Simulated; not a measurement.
CdO:
```xyz
2
Lattice="0.0000 2.3838 2.3838 2.3838 0.0000 2.3838 2.3838 2.3838 0.0000" Properties=species:S:1:pos:R:3 pbc="T T T"
Cd     0.0000     0.0000     0.0000
O      2.3838     2.3838     2.3838
```

This is the PBE-relaxed structure.

Q: All from PBE in a plane-wave PAW code, unless another level is named. Give the electronic character.

A: metallic (no gap).

Q: Give the formation energy from the elements (no fitted shifts).

A: -1.00 eV/atom.

Q: Give the density of states at the Fermi level.

A: 0.06 states/eV per atom (mean over ±0.08 eV).

Space group Fm-3m (rock salt). Symmetry was held in the PBE relaxation. The measured gap is 0.84 eV (lower of two indirect gaps; 0 K or low temperature; 100 K; as given in E. Menéndez-Proupin, G. Gutiérrez, E. Palmero et al., Physical Review B (2004), arXiv:cond-mat/0405700), which this level misses. The references are the lowest solids computed at this level, not always the standard phases (solids in place of the gases). Spin–orbit coupling is left out wherever it is not named.

Potentials: the later of the program's two PAW sets.
